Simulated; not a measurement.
# AlSiH (triplet): the correlation ladder at scale of all distances = 1.000, 6-31G

Aim: climb from Hartree-Fock through coupled cluster and multireference methods for AlSiH (triplet) at one geometry and basis, and see what each rung misses.

Method: 6-31G, core rule «outside noble gas», up to 10 orbitals frozen; program: unnamed code, Gaussian basis.

The runs, in order: UHF; CCSD(T) on ROHF; CCSD(T) on UHF; BCCD(T) on ROHF; CISD; CCSDT(Q) on ROHF; CCSDT(Q) on UHF; CISDTQ; CCSDTQ on ROHF; CCSDTQ on UHF; CASSCF and MRCISD+Q, 4 electrons in 4 orbitals; CASSCF and NEVPT2, 4 electrons in 4 orbitals; CASSCF and MRCISD+Q, 8 electrons in 9 orbitals; CASSCF and NEVPT2, 8 electrons in 9 orbitals; Full CI.

9 further runs of the same task are left out: 2 for a mislabelled method, 5 that didn't finish, 2 set aside as unsound or not needed.

## (1) The geometry

The geometry derives from a PBE0/def2-TZVP stationary point (not a proven minimum). All distances are scaled together.

3 atoms, charge 0, spin multiplicity 3.

Atoms are counted from 1 here; the program's logs count them from 0.

Bond lengths: Si1–Al2 2.333 Å, Al2–H3 1.599 Å. Angles: Si1–Al2–H3 180.0°.

In the tables R marks a restricted open-shell determinant and U an unrestricted one; 'valence' is the active space of 8 electrons in 9 orbitals; 'pair' is the active space of 4 electrons in 4 orbitals; energies count from the table's Hartree-Fock row.

## (2) UHF

in.yaml reads:

```yaml
crystal:
  periodic: [false, false, false]
  atoms:
    - {symbol: Si, position_ang: [0.000000, 0.000000, 2.088600]}
    - {symbol: Al, position_ang: [0.000000, 0.000000, -0.244867]}
    - {symbol: H, position_ang: [0.000000, 0.000000, -1.843733]}
basis:
  gaussian: {orbitals: 6-31G}
magnetization: {spin_polarized: true, initial_magnetization: 2}
hamiltonian: {xc: hf}
output: {orbitals: {seedname: orbitals}}
```

Launch:

```sh
> dft run in.yaml --threads 1 --pin off --events-out ev --progress --plain --max-ram 2393MiB
```

What it wrote:

```text
Functional definition: HF
  name "HF"
  cite "Fock, Z. Phys. 61, 126 (1930) doi:10.1007/BF01340294"
  parent pbe
  exchange = exact_x
  correlation = 0
310 factors; integrals over basis functions are off by at most 1.4e-4 eV
mean field evaluation 1: about -14456.6325 eV, gradient 5.3e0 eV
mean field evaluation 2: about -14456.6355 eV, gradient 5.3e0 eV
mean field evaluation 4: about -14457.0320 eV, gradient 6.5e-1 eV
mean field evaluation 8: about -14457.0404 eV, gradient 4.0e-3 eV
mean field evaluation 16: about -14455.8265 eV, gradient 8.6e-2 eV
mean field -14457.04040715 eV, -531.2864356287 hartree, gradient 2.4e-5 eV, S^2 2.007429; 0 other end points of the search recorded, 0 dependent functions left out
reference -14457.04040715 eV, -531.2864356287 hartree; 15, 13 occupied and 13, 15 virtual orbitals, 310 factors
Total energy: -14457.04040715 eV, -531.2864356287 hartree
```

It took 0.27 s on 1 thread of Arm Neoverse V1, shared host.

From the report: ⟨S²⟩ of the determinant 2.007 (pure triplet: 2.00).

## (3) CCSD(T) on ROHF

Changes to in.yaml since step 2:

```diff
@@ -8,4 +8,3 @@
   gaussian: {orbitals: 6-31G}
-magnetization: {spin_polarized: true, initial_magnetization: 2}
-hamiltonian: {xc: hf}
-output: {orbitals: {seedname: orbitals}}
+magnetization: {spin_polarized: false, initial_magnetization: 2}
+correlation: {method: ccsd_t, electrons: outside_noble_gas}
```

Launched as before.

What it wrote, cut to the lines that bear on the results:

```text
Functional definition: HF
  name "HF"
  cite "Fock, Z. Phys. 61, 126 (1930) doi:10.1007/BF01340294"
  parent pbe
[...]
310 factors; integrals over basis functions are off by at most 1.4e-4 eV
[...]
mean field -14456.99600605 eV, -531.2848039183 hartree, gradient 2.3e-6 eV, S^2 2.000000; 6 other end points of the search recorded, 0 dependent functions left out
[...]
determinant -14456.99600605 eV, -531.2848039183 hartree, with singles and doubles -14459.29159246 eV, -531.3691651630 hartree
determinant -14455.29791534 eV, -531.2224002361 hartree, with singles and doubles -14457.99356552 eV, -531.3214635527 hartree
determinant -14454.66736847 eV, -531.1992280659 hartree, with singles and doubles -14456.69217528 eV, -531.2736383435 hartree
determinant -14453.74066788 eV, -531.1651724473 hartree, with singles and doubles -14456.38150988 eV, -531.2622216007 hartree
determinant -14453.61562535 eV, -531.1605772190 hartree, with singles and doubles -14455.94254306 eV, -531.2460898678 hartree
10 core orbitals not correlated: weight in the atoms' cores, before any rotation towards them, 1.000 or more for the frozen orbitals, at most 0.000 for the correlated occupied ones
reference -14456.99600605 eV, -531.2848039183 hartree; 5, 3 occupied and 13, 15 virtual orbitals, 310 factors
second order -1.66741335 eV of doubles, -0.02727988 eV of singles
cycle   1  -2.29559861 eV  change   -1.2e-5 eV  update   7.7e-4
[...]
cycle   7  -2.29542006 eV  change   -3.3e-6 eV  update   2.9e-6
perturbative correction -0.07336650 eV, -0.0026961691 hartree
Total energy: -14459.36479260 eV, -531.3718552188 hartree
```

Wall time 0.82 s (1 thread of Arm Neoverse V1, shared host).

From the report: correlation -2.3688 eV; T1 0.034; largest double amplitude 0.08.

## (4) CCSD(T) on UHF

Changes to in.yaml since step 3:

```diff
@@ -8,3 +8,3 @@
   gaussian: {orbitals: 6-31G}
-magnetization: {spin_polarized: false, initial_magnetization: 2}
+magnetization: {spin_polarized: true, initial_magnetization: 2}
 correlation: {method: ccsd_t, electrons: outside_noble_gas}
```

Launched as before.

What it wrote, cut to the lines that bear on the results:

```text
Functional definition: HF
  name "HF"
  cite "Fock, Z. Phys. 61, 126 (1930) doi:10.1007/BF01340294"
  parent pbe
[...]
310 factors; integrals over basis functions are off by at most 1.4e-4 eV
[...]
mean field -14457.04040715 eV, -531.2864356287 hartree, gradient 2.7e-6 eV, S^2 2.007428; 8 other end points of the search recorded, 0 dependent functions left out
determinant -14457.04040715 eV, -531.2864356287 hartree, with singles and doubles -14459.29236998 eV, -531.3691937362 hartree
determinant -14455.82820285 eV, -531.2418879424 hartree, with singles and doubles -14457.97854569 eV, -531.3209115843 hartree
determinant -14454.74399558 eV, -531.2020440600 hartree, with singles and doubles -14456.69121052 eV, -531.2736028894 hartree
determinant -14453.93203652 eV, -531.1722051150 hartree, with singles and doubles -14455.85629955 eV, -531.2429204773 hartree
determinant -14453.78876997 eV, -531.1669401664 hartree, with singles and doubles -14456.38341262 eV, -531.2622915252 hartree
determinant -14453.72421752 eV, -531.1645679076 hartree, with singles and doubles -14455.89739973 eV, -531.2444308809 hartree
determinant -14453.70853531 eV, -531.1639915972 hartree, with singles and doubles -14455.94697147 eV, -531.2462526087 hartree
10 core orbitals not correlated: weight in the atoms' cores, before any rotation towards them, 1.000 or more for the frozen orbitals, at most 0.000 for the correlated occupied ones
reference -14457.04040715 eV, -531.2864356287 hartree; 5, 3 occupied and 13, 15 virtual orbitals, 310 factors
second order -1.65354993 eV of doubles, -0.00000000 eV of singles
cycle   1  -2.25192676 eV  change    3.6e-5 eV  update   7.9e-4
[...]
cycle   7  -2.25172157 eV  change   -2.8e-6 eV  update   4.8e-6
perturbative correction -0.07286544 eV, -0.0026777556 hartree
Total energy: -14459.36499416 eV, -531.3718626258 hartree
```

Wall time 1.1 s (1 thread of Arm Neoverse V1, shared host).

From the report: ⟨S²⟩ of the determinant 2.007 (pure triplet: 2.00); correlation -2.3246 eV; T1 0.033; largest double amplitude 0.08.

## (5) BCCD(T) on ROHF

Changes to in.yaml since step 4:

```diff
@@ -8,3 +8,3 @@
   gaussian: {orbitals: 6-31G}
-magnetization: {spin_polarized: true, initial_magnetization: 2}
-correlation: {method: ccsd_t, electrons: outside_noble_gas}
+magnetization: {spin_polarized: false, initial_magnetization: 2}
+correlation: {method: bccd_t, electrons: outside_noble_gas}
```

Same command.

What it wrote, cut to the lines that bear on the results:

```text
Functional definition: HF
  name "HF"
  cite "Fock, Z. Phys. 61, 126 (1930) doi:10.1007/BF01340294"
  parent pbe
[...]
310 factors; integrals over basis functions are off by at most 1.4e-4 eV
[...]
mean field -14456.99600605 eV, -531.2848039183 hartree, gradient 2.3e-6 eV, S^2 2.000000; 6 other end points of the search recorded, 0 dependent functions left out
[...]
determinant -14456.99600605 eV, -531.2848039183 hartree, with singles and doubles -14459.29159246 eV, -531.3691651630 hartree
determinant -14455.29791534 eV, -531.2224002361 hartree, with singles and doubles -14457.99356552 eV, -531.3214635527 hartree
determinant -14454.66736847 eV, -531.1992280659 hartree, with singles and doubles -14456.69217528 eV, -531.2736383435 hartree
determinant -14453.74066788 eV, -531.1651724473 hartree, with singles and doubles -14456.38150988 eV, -531.2622216007 hartree
determinant -14453.61562535 eV, -531.1605772190 hartree, with singles and doubles -14455.94254306 eV, -531.2460898678 hartree
10 core orbitals not correlated: weight in the atoms' cores, before any rotation towards them, 1.000 or more for the frozen orbitals, at most 0.000 for the correlated occupied ones
reference -14456.99600605 eV, -531.2848039183 hartree; 5, 3 occupied and 13, 15 virtual orbitals, 310 factors
second order -1.66741335 eV of doubles, -0.02727988 eV of singles
cycle   1  -2.28982319 eV  change    5.8e-3 eV  update   2.0e-2
[...]
cycle   9  -2.28313379 eV  change   -3.2e-6 eV  update   1.0e-5
perturbative correction -0.08108194 eV, -0.0029797064 hartree
Total energy: -14459.36022178 eV, -531.3716872439 hartree
```

Run time: 0.9 s. Hardware: 1 thread of Arm Neoverse V1, shared host.

From the report: correlation -2.3642 eV; largest double amplitude 0.08.

## (6) CISD

Changes to in.yaml since step 5:

```diff
@@ -9,2 +9,2 @@
 magnetization: {spin_polarized: false, initial_magnetization: 2}
-correlation: {method: bccd_t, electrons: outside_noble_gas}
+correlation: {active_space: {ras: {orbitals: [3, 2, 13], electrons: 8, max_holes: 2, max_particles: 2}, fixed_orbitals: true}}
```

Launched as before.

What it wrote:

```text
Functional definition: HF
  name "HF"
  cite "Fock, Z. Phys. 61, 126 (1930) doi:10.1007/BF01340294"
  parent pbe
  exchange = exact_x
  correlation = 0
310 factors; integrals over basis functions are off by at most 1.4e-4 eV
mean field evaluation 1: about -14456.6604 eV, gradient 6.5e0 eV
mean field evaluation 2: about -14456.6631 eV, gradient 6.5e0 eV
mean field evaluation 4: about -14456.9926 eV, gradient 7.1e-1 eV
mean field evaluation 8: about -14456.9960 eV, gradient 6.9e-4 eV
mean field evaluation 16: about -14456.7618 eV, gradient 1.8e0 eV
mean field -14456.99600605 eV, -531.2848039183 hartree, gradient 2.3e-6 eV, S^2 2.000000; 2 other end points of the search recorded, 0 dependent functions left out
reference -14456.99600605 eV, -531.2848039183 hartree; 15, 13 occupied and 13, 15 virtual orbitals, 310 factors
state -14459.18722803 eV, -531.3653298410 hartree
Total energy: -14459.18722803 eV, -531.3653298410 hartree
```

Wall time 0.69 s (1 thread of Arm Neoverse V1, shared host).

From the report: 3,908 determinants.

## (7) CCSDT(Q) on ROHF

Changes to in.yaml since step 6:

```diff
@@ -9,2 +9,2 @@
 magnetization: {spin_polarized: false, initial_magnetization: 2}
-correlation: {active_space: {ras: {orbitals: [3, 2, 13], electrons: 8, max_holes: 2, max_particles: 2}, fixed_orbitals: true}}
+correlation: {method: ccsdt_q, electrons: outside_noble_gas}
```

Launched as before.

What it wrote, cut to the lines that bear on the results:

```text
Functional definition: HF
  name "HF"
  cite "Fock, Z. Phys. 61, 126 (1930) doi:10.1007/BF01340294"
  parent pbe
[...]
541 factors; integrals over basis functions are off by at most 5.7e-8 eV
[...]
mean field -14456.99608097 eV, -531.2848066716 hartree, gradient 3.1e-6 eV, S^2 2.000000; 6 other end points of the search recorded, 0 dependent functions left out
[...]
determinant -14456.99608097 eV, -531.2848066716 hartree, with singles and doubles -14459.29166579 eV, -531.3691678578 hartree
determinant -14455.29799512 eV, -531.2224031678 hartree, with singles and doubles -14457.99363400 eV, -531.3214660696 hartree
determinant -14454.66744158 eV, -531.1992307526 hartree, with singles and doubles -14456.69229344 eV, -531.2736426861 hartree
determinant -14453.74071059 eV, -531.1651740167 hartree, with singles and doubles -14456.38157260 eV, -531.2622239056 hartree
determinant -14453.61567679 eV, -531.1605791095 hartree, with singles and doubles -14455.94259350 eV, -531.2460917213 hartree
10 core orbitals not correlated: weight in the atoms' cores, before any rotation towards them, 1.000 or more for the frozen orbitals, at most 0.000 for the correlated occupied ones
reference -14456.99608097 eV, -531.2848066716 hartree; 5, 3 occupied and 13, 15 virtual orbitals, 541 factors
second order -1.66743387 eV of doubles, -0.02727924 eV of singles
cycle   1  -2.06663459 eV  change   -3.7e-1 eV  update   8.5e-2
[...]
cycle  16  -2.39836851 eV  change    8.4e-7 eV  update   7.9e-7
perturbative correction -0.00534353 eV, -0.0001963711 hartree
Total energy: -14459.39979301 eV, -531.3731414599 hartree
```

Wall time 3 s (1 thread of Arm Neoverse V1, shared host).

From the report: correlation -2.4037 eV; T1 0.032; largest double amplitude 0.09.

## (8) CCSDT(Q) on UHF

Changes to in.yaml since step 7:

```diff
@@ -8,3 +8,3 @@
   gaussian: {orbitals: 6-31G}
-magnetization: {spin_polarized: false, initial_magnetization: 2}
+magnetization: {spin_polarized: true, initial_magnetization: 2}
 correlation: {method: ccsdt_q, electrons: outside_noble_gas}
```

The command is unchanged.

What it wrote, cut to the lines that bear on the results:

```text
Functional definition: HF
  name "HF"
  cite "Fock, Z. Phys. 61, 126 (1930) doi:10.1007/BF01340294"
  parent pbe
[...]
541 factors; integrals over basis functions are off by at most 5.7e-8 eV
[...]
mean field -14457.04048143 eV, -531.2864383585 hartree, gradient 2.8e-6 eV, S^2 2.007429; 8 other end points of the search recorded, 0 dependent functions left out
determinant -14457.04048143 eV, -531.2864383585 hartree, with singles and doubles -14459.29244281 eV, -531.3691964130 hartree
determinant -14455.82827516 eV, -531.2418905997 hartree, with singles and doubles -14457.97861686 eV, -531.3209141998 hartree
determinant -14454.74406936 eV, -531.2020467714 hartree, with singles and doubles -14456.69129459 eV, -531.2736059789 hartree
determinant -14453.93212778 eV, -531.1722084688 hartree, with singles and doubles -14455.85640793 eV, -531.2429244600 hartree
determinant -14453.78881239 eV, -531.1669417253 hartree, with singles and doubles -14456.38347449 eV, -531.2622937988 hartree
determinant -14453.72431396 eV, -531.1645714517 hartree, with singles and doubles -14455.89750845 eV, -531.2444348764 hartree
determinant -14453.70858663 eV, -531.1639934832 hartree, with singles and doubles -14455.94702431 eV, -531.2462545506 hartree
10 core orbitals not correlated: weight in the atoms' cores, before any rotation towards them, 1.000 or more for the frozen orbitals, at most 0.000 for the correlated occupied ones
reference -14457.04048143 eV, -531.2864383585 hartree; 5, 3 occupied and 13, 15 virtual orbitals, 541 factors
second order -1.65357074 eV of doubles, -0.00000000 eV of singles
cycle   1  -2.02088234 eV  change   -3.7e-1 eV  update   8.5e-2
[...]
cycle  16  -2.35401783 eV  change    6.6e-7 eV  update   7.9e-7
perturbative correction -0.00607124 eV, -0.0002231138 hartree
Total energy: -14459.40057049 eV, -531.3731700318 hartree
```

Run time: 3.1 s. Hardware: 1 thread of Arm Neoverse V1, shared host.

From the report: ⟨S²⟩ of the determinant 2.007 (pure triplet: 2.00); correlation -2.3601 eV; T1 0.030; largest double amplitude 0.09.

## (9) CISDTQ

Changes to in.yaml since step 8:

```diff
@@ -8,3 +8,3 @@
   gaussian: {orbitals: 6-31G}
-magnetization: {spin_polarized: true, initial_magnetization: 2}
-correlation: {method: ccsdt_q, electrons: outside_noble_gas}
+magnetization: {spin_polarized: false, initial_magnetization: 2}
+correlation: {active_space: {ras: {orbitals: [3, 2, 13], electrons: 8, max_holes: 4, max_particles: 4}, fixed_orbitals: true}}
```

Same command.

What it wrote:

```text
Functional definition: HF
  name "HF"
  cite "Fock, Z. Phys. 61, 126 (1930) doi:10.1007/BF01340294"
  parent pbe
  exchange = exact_x
  correlation = 0
310 factors; integrals over basis functions are off by at most 1.4e-4 eV
mean field evaluation 1: about -14456.6604 eV, gradient 6.5e0 eV
mean field evaluation 2: about -14456.6631 eV, gradient 6.5e0 eV
mean field evaluation 4: about -14456.9926 eV, gradient 7.1e-1 eV
mean field evaluation 8: about -14456.9960 eV, gradient 6.9e-4 eV
mean field evaluation 16: about -14456.7618 eV, gradient 1.8e0 eV
mean field -14456.99600605 eV, -531.2848039183 hartree, gradient 2.3e-6 eV, S^2 2.000000; 2 other end points of the search recorded, 0 dependent functions left out
reference -14456.99600605 eV, -531.2848039183 hartree; 15, 13 occupied and 13, 15 virtual orbitals, 310 factors
state -14459.39521231 eV, -531.3729731221 hartree
Total energy: -14459.39521231 eV, -531.3729731221 hartree
```

Wall time 4.4 s (1 thread of Arm Neoverse V1, shared host).

From the report: 276,300 determinants.

## (10) CCSDTQ on ROHF

Changes to in.yaml since step 9:

```diff
@@ -9,2 +9,2 @@
 magnetization: {spin_polarized: false, initial_magnetization: 2}
-correlation: {active_space: {ras: {orbitals: [3, 2, 13], electrons: 8, max_holes: 4, max_particles: 4}, fixed_orbitals: true}}
+correlation: {method: ccsdtq, electrons: outside_noble_gas}
```

Launched as before.

What it wrote, cut to the lines that bear on the results:

```text
Functional definition: HF
  name "HF"
  cite "Fock, Z. Phys. 61, 126 (1930) doi:10.1007/BF01340294"
  parent pbe
[...]
541 factors; integrals over basis functions are off by at most 5.7e-8 eV
[...]
mean field -14456.99608097 eV, -531.2848066716 hartree, gradient 3.1e-6 eV, S^2 2.000000; 6 other end points of the search recorded, 0 dependent functions left out
[...]
determinant -14456.99608097 eV, -531.2848066716 hartree, with singles and doubles -14459.29166579 eV, -531.3691678578 hartree
determinant -14455.29799512 eV, -531.2224031678 hartree, with singles and doubles -14457.99363400 eV, -531.3214660696 hartree
determinant -14454.66744158 eV, -531.1992307526 hartree, with singles and doubles -14456.69229344 eV, -531.2736426861 hartree
determinant -14453.74071059 eV, -531.1651740167 hartree, with singles and doubles -14456.38157260 eV, -531.2622239056 hartree
determinant -14453.61567679 eV, -531.1605791095 hartree, with singles and doubles -14455.94259350 eV, -531.2460917213 hartree
10 core orbitals not correlated: weight in the atoms' cores, before any rotation towards them, 1.000 or more for the frozen orbitals, at most 0.000 for the correlated occupied ones
reference -14456.99608097 eV, -531.2848066716 hartree; 5, 3 occupied and 13, 15 virtual orbitals, 541 factors
second order -1.66743387 eV of doubles, -0.02727924 eV of singles
cycle   1  -2.06663459 eV  change   -3.7e-1 eV  update   8.5e-2
[...]
cycle  18  -2.40472883 eV  change    7.0e-7 eV  update   7.6e-7
Total energy: -14459.40080980 eV, -531.3731788261 hartree
```

Run time: 21 s. Hardware: 1 thread of Arm Neoverse V1, shared host.

From the report: correlation -2.4047 eV; T1 0.032; largest double amplitude 0.09.

## (11) CCSDTQ on UHF

Changes to in.yaml since step 10:

```diff
@@ -8,3 +8,3 @@
   gaussian: {orbitals: 6-31G}
-magnetization: {spin_polarized: false, initial_magnetization: 2}
+magnetization: {spin_polarized: true, initial_magnetization: 2}
 correlation: {method: ccsdtq, electrons: outside_noble_gas}
```

Launched as before.

What it wrote, cut to the lines that bear on the results:

```text
Functional definition: HF
  name "HF"
  cite "Fock, Z. Phys. 61, 126 (1930) doi:10.1007/BF01340294"
  parent pbe
[...]
541 factors; integrals over basis functions are off by at most 5.7e-8 eV
[...]
mean field -14457.04048143 eV, -531.2864383585 hartree, gradient 2.8e-6 eV, S^2 2.007429; 8 other end points of the search recorded, 0 dependent functions left out
determinant -14457.04048143 eV, -531.2864383585 hartree, with singles and doubles -14459.29244281 eV, -531.3691964130 hartree
determinant -14455.82827516 eV, -531.2418905997 hartree, with singles and doubles -14457.97861686 eV, -531.3209141998 hartree
determinant -14454.74406936 eV, -531.2020467714 hartree, with singles and doubles -14456.69129459 eV, -531.2736059789 hartree
determinant -14453.93212778 eV, -531.1722084688 hartree, with singles and doubles -14455.85640793 eV, -531.2429244600 hartree
determinant -14453.78881239 eV, -531.1669417253 hartree, with singles and doubles -14456.38347449 eV, -531.2622937988 hartree
determinant -14453.72431396 eV, -531.1645714517 hartree, with singles and doubles -14455.89750845 eV, -531.2444348764 hartree
determinant -14453.70858663 eV, -531.1639934832 hartree, with singles and doubles -14455.94702431 eV, -531.2462545506 hartree
10 core orbitals not correlated: weight in the atoms' cores, before any rotation towards them, 1.000 or more for the frozen orbitals, at most 0.000 for the correlated occupied ones
reference -14457.04048143 eV, -531.2864383585 hartree; 5, 3 occupied and 13, 15 virtual orbitals, 541 factors
second order -1.65357074 eV of doubles, -0.00000000 eV of singles
cycle   1  -2.02088234 eV  change   -3.7e-1 eV  update   8.5e-2
[...]
cycle  18  -2.36038751 eV  change    6.8e-7 eV  update   7.9e-7
Total energy: -14459.40086894 eV, -531.3731809995 hartree
```

Run time: 21 s. Hardware: 1 thread of Arm Neoverse V1, shared host.

From the report: ⟨S²⟩ of the determinant 2.007 (pure triplet: 2.00); correlation -2.3604 eV; T1 0.030; largest double amplitude 0.09.

(Part 1 of 2 ends here.)
